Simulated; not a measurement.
# SiNH₅ (singlet): one geometry, many settings at distance N1–H4 along a hydrogen transfer = 1.597 Å

Aim: run SiNH₅ (singlet) at one geometry under a spread of methods and options, and see what each costs and gives.

Program: an electronic-structure code, Gaussian basis. Level of theory: the settings change from run to run. These are calculated values, not measurements.

10 further runs of the same task are left out: 2 for a mislabelled method, 8 that didn't finish.

## Step 1: The geometry

The geometry derives from fragments relaxed apart (PBE0/def2-TZVP) and kept rigid, so it is no stationary point. A hydrogen atom is moved between rigid fragments.

7 atoms, charge 0, spin multiplicity 1.

Atoms are counted from 1 here; the program's logs count them from 0.

Bond lengths: N1–H2 1.012 Å, N1–H3 1.012 Å, H4–Si5 1.537 Å, Si5–H6 1.526 Å, Si5–H7 1.526 Å. Angles: H2–N1–H3 107.1°, H4–Si5–H6 113.7°, H4–Si5–H7 113.7°, H6–Si5–H7 91.2°.

## Step 2: MP2 on UHF/cc-pVDZ

The input, in.yaml:

```yaml
crystal:
  periodic: [false, false, false]
  atoms:
    - {symbol: N, position_ang: [-2.049190, 0.025300, -0.018825]}
    - {symbol: H, position_ang: [-2.346470, 0.993134, -0.018825]}
    - {symbol: H, position_ang: [-2.346469, -0.376999, 0.861435]}
    - {symbol: H, position_ang: [-0.452190, 0.025300, -0.018825]}
    - {symbol: Si, position_ang: [1.084810, 0.025300, -0.018825]}
    - {symbol: H, position_ang: [1.696991, -0.848984, 1.071187]}
    - {symbol: H, position_ang: [1.696991, -0.848984, -1.108837]}
basis:
  gaussian: {orbitals: cc-pVDZ}
magnetization: {spin_polarized: true, initial_magnetization: 0}
correlation: {method: mp2, electrons: valence}
accuracy: high
output: {forces: true}
```

On the command line:

```
$ dft run in.yaml --threads 1 --pin off --events-out ev --progress --plain --max-ram 2393MiB
```

What it wrote, shortened:

```text
Functional definition: HF
  name "HF"
  cite "Fock, Z. Phys. 61, 126 (1930) doi:10.1007/BF01340294"
  parent pbe
[...]
1276 factors; integrals over basis functions are off by at most 1.0e-8 eV
[...]
mean field -9419.46860403 eV, -346.1590864528 hartree, gradient 7.0e-8 eV, S^2 0.977401; 7 other end points of the search recorded, 0 dependent functions left out
6 core orbitals not correlated: weight in the atoms' cores, before any rotation towards them, 1.000 or more for the frozen orbitals, at most 0.000 for the correlated occupied ones
reference -9419.46860403 eV, -346.1590864528 hartree; 7, 7 occupied and 44, 44 virtual orbitals, 1276 factors
second order -6.82935417 eV of doubles, -0.00000000 eV of singles
[...]
Total energy: -9426.29795820 eV, -346.4100605895 hartree
Atom 0 at    -2.049190     0.025300    -0.018825 Å, force    -0.257301    -1.083142    -1.492534 eV/Å
Atom 1 at    -2.346470     0.993134    -0.018825 Å, force    -0.017159     0.906476     0.407767 eV/Å
Atom 2 at    -2.346469    -0.376999     0.861435 Å, force    -0.087229    -0.029619     0.951423 eV/Å
Atom 3 at    -0.452190     0.025300    -0.018825 Å, force    -0.039607     0.249458     0.029027 eV/Å
Atom 4 at     1.084810     0.025300    -0.018825 Å, force     1.254676    -1.288182     0.078296 eV/Å
Atom 5 at     1.696991    -0.848984     1.071187 Å, force    -0.398278     0.629485     0.238078 eV/Å
Atom 6 at     1.696991    -0.848984    -1.108837 Å, force    -0.455102     0.615524    -0.212057 eV/Å
Dipole moment:    -0.305473     0.262937     0.249258 e Å
```

It took 11 s on 1 thread of Intel Xeon Platinum 8488C, shared host.

From the report: ⟨S²⟩ of the determinant 0.977 (pure singlet: 0.00). The determinant is far from a pure spin state, so its energy mixes those of several spin states (harmless only where they are near-degenerate, as at dissociation).

## Step 3: BCCD(T) on RHF/6-31G*

Edit in.yaml of step 2 so:

```diff
@@ -11,6 +11,4 @@
 basis:
-  gaussian: {orbitals: cc-pVDZ}
-magnetization: {spin_polarized: true, initial_magnetization: 0}
-correlation: {method: mp2, electrons: valence}
-accuracy: high
-output: {forces: true}
+  gaussian: {orbitals: "6-31G*"}
+magnetization: {spin_polarized: false}
+correlation: {method: bccd_t, electrons: outside_noble_gas, diis_vectors: 12}
```

The command is unchanged.

What it wrote, shortened:

```text
Functional definition: HF
  name "HF"
  cite "Fock, Z. Phys. 61, 126 (1930) doi:10.1007/BF01340294"
  parent pbe
[...]
462 factors; integrals over basis functions are off by at most 8.1e-4 eV
[...]
mean field -9416.55772881 eV, -346.0521137616 hartree, gradient 2.4e-6 eV, S^2 0.000000; 1 other end points of the search recorded, 0 dependent functions left out; unrestricted orbitals would lower it
[...]
unrestricted determinant -9418.67515980 eV, -346.1299279155 hartree, S^2 0.9767
6 core orbitals not correlated: weight in the atoms' cores, before any rotation towards them, 1.000 or more for the frozen orbitals, at most 0.000 for the correlated occupied ones
reference -9416.55772881 eV, -346.0521137616 hartree; 7, 7 occupied and 31, 31 virtual orbitals, 462 factors
second order -7.63152405 eV of doubles, -0.00000000 eV of singles
cycle   1  -8.08645467 eV  change   -4.5e-1 eV  update   1.2e-1
[...]
cycle  15  -8.73788642 eV  change   -1.1e-5 eV  update   9.2e-6
perturbative correction -0.52087185 eV, -0.0191416874 hartree
Total energy: -9425.81648708 eV, -346.3923668523 hartree
```

Wall time 2.7 s (1 thread of Intel Xeon Platinum 8488C, shared host).

From the report: correlation -9.2588 eV; largest double amplitude 0.35.

## Step 4: CCSDT on UHF/STO-3G

Edit in.yaml of step 3 so:

```diff
@@ -11,4 +11,5 @@
 basis:
-  gaussian: {orbitals: "6-31G*"}
-magnetization: {spin_polarized: false}
-correlation: {method: bccd_t, electrons: outside_noble_gas, diis_vectors: 12}
+  gaussian: {orbitals: STO-3G}
+magnetization: {spin_polarized: true, initial_magnetization: 0}
+correlation: {method: ccsdt, electrons: outside_noble_gas}
+scf: {omitted_lower_state_checks: [cluster_reference]}
```

The command is unchanged.

What it wrote, shortened:

```text
Functional definition: HF
  name "HF"
  cite "Fock, Z. Phys. 61, 126 (1930) doi:10.1007/BF01340294"
  parent pbe
[...]
308 factors; integrals over basis functions are off by at most 2.9e-8 eV
[...]
mean field -9308.21288258 eV, -342.0705141015 hartree, gradient 3.4e-6 eV, S^2 0.969513; 7 other end points of the search recorded, 0 dependent functions left out
6 core orbitals not correlated: weight in the atoms' cores, before any rotation towards them, 1.000 or more for the frozen orbitals, at most 0.000 for the correlated occupied ones
reference -9308.21288258 eV, -342.0705141015 hartree; 7, 7 occupied and 6, 6 virtual orbitals, 308 factors
second order -1.96943750 eV of doubles, -0.00000000 eV of singles
cycle   1  -2.57402364 eV  change   -6.0e-1 eV  update   6.6e-2
[...]
cycle  43  -3.10528516 eV  change   -2.4e-7 eV  update   8.9e-8
Total energy: -9311.31816774 eV, -342.1846312263 hartree
Checks for a lower state left out: cluster_reference
```

Run time: 2.9 s. Hardware: 1 thread of Intel Xeon Platinum 8488C, shared host.

From the report: ⟨S²⟩ of the determinant 0.970 (pure singlet: 0.00); correlation -3.1053 eV; T1 0.058; largest double amplitude 0.45. The determinant is far from a pure spin state, so its energy mixes those of several spin states (harmless only where they are near-degenerate, as at dissociation).

## Step 5: CCSD on RHF/cc-pVDZ

Edit in.yaml of step 4 so:

```diff
@@ -11,5 +11,4 @@
 basis:
-  gaussian: {orbitals: STO-3G}
-magnetization: {spin_polarized: true, initial_magnetization: 0}
-correlation: {method: ccsdt, electrons: outside_noble_gas}
-scf: {omitted_lower_state_checks: [cluster_reference]}
+  gaussian: {orbitals: cc-pVDZ}
+magnetization: {spin_polarized: false}
+correlation: {method: ccsd, electrons: all, diis_vectors: 1}
```

The command is unchanged.

What it wrote, shortened:

```text
Functional definition: HF
  name "HF"
  cite "Fock, Z. Phys. 61, 126 (1930) doi:10.1007/BF01340294"
  parent pbe
[...]
537 factors; integrals over basis functions are off by at most 1.2e-3 eV
[...]
mean field -9417.35801971 eV, -346.0815239097 hartree, gradient 1.0e-6 eV, S^2 0.000000; 1 other end points of the search recorded, 0 dependent functions left out; unrestricted orbitals would lower it
unrestricted determinant -9419.46855249 eV, -346.1590845588 hartree, S^2 0.9774
reference -9417.35801971 eV, -346.0815239097 hartree; 13, 13 occupied and 44, 44 virtual orbitals, 537 factors
second order -8.93331159 eV of doubles, -0.00000000 eV of singles
cycle   1  -9.43154622 eV  change   -5.0e-1 eV  update   1.2e-1
[...]
cycle  38  -10.13007391 eV  change   -4.6e-6 eV  update   7.7e-6
Total energy: -9427.48809362 eV, -346.4537972596 hartree
```

It took 11 s on 1 thread of Intel Xeon Platinum 8488C, shared host.

From the report: correlation -10.1301 eV; T1 0.027; largest double amplitude 0.33.

## Step 6: BCCD on RHF/6-31G

Edit in.yaml of step 5 so:

```diff
@@ -11,4 +11,4 @@
 basis:
-  gaussian: {orbitals: cc-pVDZ}
+  gaussian: {orbitals: 6-31G, fitting: {mean_field: def2-universal-jkfit}}
 magnetization: {spin_polarized: false}
-correlation: {method: ccsd, electrons: all, diis_vectors: 1}
+correlation: {method: bccd, electrons: valence}
```

Launched as before.

What it wrote, shortened:

```text
Functional definition: HF
  name "HF"
  cite "Fock, Z. Phys. 61, 126 (1930) doi:10.1007/BF01340294"
  parent pbe
[...]
295 factors; integrals over basis functions are off by at most 8.9e-2 eV
[...]
mean field -9415.11405722 eV, -345.9990598093 hartree, gradient 1.8e-6 eV, S^2 0.000000; 1 other end points of the search recorded, 0 dependent functions left out; unrestricted orbitals would lower it
unrestricted determinant -9417.07788113 eV, -346.0712290069 hartree, S^2 0.9741
6 core orbitals not correlated: weight in the atoms' cores, before any rotation towards them, 1.000 or more for the frozen orbitals, at most 0.000 for the correlated occupied ones
reference -9415.11405722 eV, -345.9990598093 hartree; 7, 7 occupied and 19, 19 virtual orbitals, 295 factors
second order -5.48040521 eV of doubles, -0.00000000 eV of singles
cycle   1  -5.88745013 eV  change   -4.1e-1 eV  update   1.2e-1
[...]
cycle  16  -6.59583793 eV  change   -1.7e-6 eV  update   7.3e-6
Total energy: -9421.70989515 eV, -346.2414523824 hartree
```

It took 1.3 s on 1 thread of Intel Xeon Platinum 8488C, shared host.

From the report: correlation -6.5958 eV; largest double amplitude 0.41.

## Step 7: CCSD(T) on UHF/def2-mTZVP

Edit in.yaml of step 6 so:

```diff
@@ -11,4 +11,6 @@
 basis:
-  gaussian: {orbitals: 6-31G, fitting: {mean_field: def2-universal-jkfit}}
-magnetization: {spin_polarized: false}
-correlation: {method: bccd, electrons: valence}
+  gaussian: {orbitals: def2-mTZVP}
+magnetization: {spin_polarized: true, initial_magnetization: 0}
+correlation: {method: ccsd_t, electrons: outside_noble_gas}
+scf: {lower_state_search: light}
+output: {forces: true}
```

The command is unchanged.

What it wrote, shortened:

```text
Functional definition: HF
  name "HF"
  cite "Fock, Z. Phys. 61, 126 (1930) doi:10.1007/BF01340294"
  parent pbe
[...]
519 factors; integrals over basis functions are off by at most 1.1e-3 eV
[...]
mean field -9419.69351133 eV, -346.1673516437 hartree, gradient 2.7e-6 eV, S^2 0.975858; 8 other end points of the search recorded, 0 dependent functions left out
determinant -9419.69351133 eV, -346.1673516437 hartree, with singles and doubles -9426.90111248 eV, -346.4322261006 hartree
determinant -9416.57121804 eV, -346.0526094816 hartree, with singles and doubles -9425.70608299 eV, -346.3883095769 hartree
determinant -9417.64752764 eV, -346.0921631300 hartree, with singles and doubles -9426.64953025 eV, -346.4229806240 hartree
[...]
second order -6.09922344 eV of doubles, -0.00000000 eV of singles
cycle   1  -7.19386192 eV  change   -1.8e-1 eV  update   2.2e-2
[...]
cycle  21  -7.23023461 eV  change   -4.9e-7 eV  update   7.3e-7
perturbative correction -0.19232095 eV, -0.0070676645 hartree
[...]
Total energy: -9427.11606689 eV, -346.4401255294 hartree
Atom 0 at    -2.049190     0.025300    -0.018825 Å, force    -0.152791    -1.032532    -1.261407 eV/Å
Atom 1 at    -2.346470     0.993134    -0.018825 Å, force     0.139074     0.863024     0.259130 eV/Å
Atom 2 at    -2.346469    -0.376999     0.861435 Å, force     0.014170    -0.151704     0.832877 eV/Å
Atom 3 at    -0.452190     0.025300    -0.018825 Å, force    -0.602809     0.428507     0.105985 eV/Å
Atom 4 at     1.084810     0.025300    -0.018825 Å, force     1.352449    -1.165957     0.028708 eV/Å
Atom 5 at     1.696991    -0.848984     1.071187 Å, force    -0.351126     0.538011     0.232982 eV/Å
Atom 6 at     1.696991    -0.848984    -1.108837 Å, force    -0.398966     0.520651    -0.198274 eV/Å
Dipole moment:    -0.171529     0.285515     0.290103 e Å
```

Run time: 36 s. Hardware: 1 thread of Intel Xeon Platinum 8488C, shared host; peak memory 0.26 GiB.

From the report: ⟨S²⟩ of the determinant 0.976 (pure singlet: 0.00); correlation -7.4226 eV; T1 0.028; largest double amplitude 0.04. The determinant is far from a pure spin state, so its energy mixes those of several spin states (harmless only where they are near-degenerate, as at dissociation).

## Step 8: CCSD(T) on UHF/def2-mTZVP

Edit in.yaml of step 7 so:

```diff
@@ -14,3 +14,3 @@
 correlation: {method: ccsd_t, electrons: outside_noble_gas}
-scf: {lower_state_search: light}
+accuracy: high
 output: {forces: true}
```

The command is unchanged.

What it wrote, shortened:

```text
Functional definition: HF
  name "HF"
  cite "Fock, Z. Phys. 61, 126 (1930) doi:10.1007/BF01340294"
  parent pbe
[...]
1059 factors; integrals over basis functions are off by at most 7.2e-9 eV
[...]
mean field -9419.69353366 eV, -346.1673524643 hartree, gradient 1.1e-8 eV, S^2 0.975858; 8 other end points of the search recorded, 0 dependent functions left out
determinant -9419.69353366 eV, -346.1673524643 hartree, with singles and doubles -9426.90114625 eV, -346.4322273418 hartree
determinant -9416.57123901 eV, -346.0526102525 hartree, with singles and doubles -9425.70609599 eV, -346.3883100546 hartree
determinant -9417.64754585 eV, -346.0921637990 hartree, with singles and doubles -9426.64955236 eV, -346.4229814365 hartree
[...]
second order -6.09927019 eV of doubles, -0.00000000 eV of singles
cycle   1  -7.19386042 eV  change   -1.8e-1 eV  update   2.2e-2
[...]
cycle  38  -7.23023426 eV  change  -7.7e-10 eV  update  6.1e-10
perturbative correction -0.19231820 eV, -0.0070675636 hartree
[...]
Total energy: -9427.11608612 eV, -346.4401262362 hartree
Atom 0 at    -2.049190     0.025300    -0.018825 Å, force    -0.152798    -1.032554    -1.261447 eV/Å
Atom 1 at    -2.346470     0.993134    -0.018825 Å, force     0.139070     0.863026     0.259150 eV/Å
Atom 2 at    -2.346469    -0.376999     0.861435 Å, force     0.014168    -0.151685     0.832889 eV/Å
Atom 3 at    -0.452190     0.025300    -0.018825 Å, force    -0.602787     0.428507     0.105994 eV/Å
Atom 4 at     1.084810     0.025300    -0.018825 Å, force     1.352437    -1.165945     0.028705 eV/Å
Atom 5 at     1.696991    -0.848984     1.071187 Å, force    -0.351126     0.538006     0.232963 eV/Å
Atom 6 at     1.696991    -0.848984    -1.108837 Å, force    -0.398965     0.520646    -0.198255 eV/Å
Dipole moment:    -0.171531     0.285517     0.290102 e Å
```

Run time: 73 s. Hardware: 1 thread of Intel Xeon Platinum 8488C, shared host; peak memory 0.41 GiB.

From the report: ⟨S²⟩ of the determinant 0.976 (pure singlet: 0.00); correlation -7.4226 eV; T1 0.028; largest double amplitude 0.04. The determinant is far from a pure spin state, so its energy mixes those of several spin states (harmless only where they are near-degenerate, as at dissociation).

## Step 9: All runs side by side

```tsv
level	correlated	functions	energy (eV)	time
MP2 on UHF/cc-pVDZ	valence	57	-9426.2980	11 s
BCCD(T) on RHF/6-31G*	outside noble gas	44	-9425.8165	2.7 s
CCSDT on UHF/STO-3G	outside noble gas	19	-9311.3182	2.9 s
CCSD on RHF/cc-pVDZ	all	57	-9427.4881	11 s
BCCD on RHF/6-31G	valence	32	-9421.7099	1.3 s
CCSD(T) on UHF/def2-mTZVP	outside noble gas	56	-9427.1161	36 s
CCSD(T) on UHF/def2-mTZVP	outside noble gas	56	-9427.1161	73 s
```

## Step 10: Results

```
quantity                            value
    runs                                7
quickest         BCCD on RHF/6-31G, 1.3 s
 slowest  CCSD(T) on UHF/def2-mTZVP, 73 s
```

**Reading.** Total energies in different bases, with other cores or another treatment of relativity can't be set against each other. CCSD(T) on UHF/def2-mTZVP took 56 times as long as BCCD on RHF/6-31G; the jobs differ in more than the method.
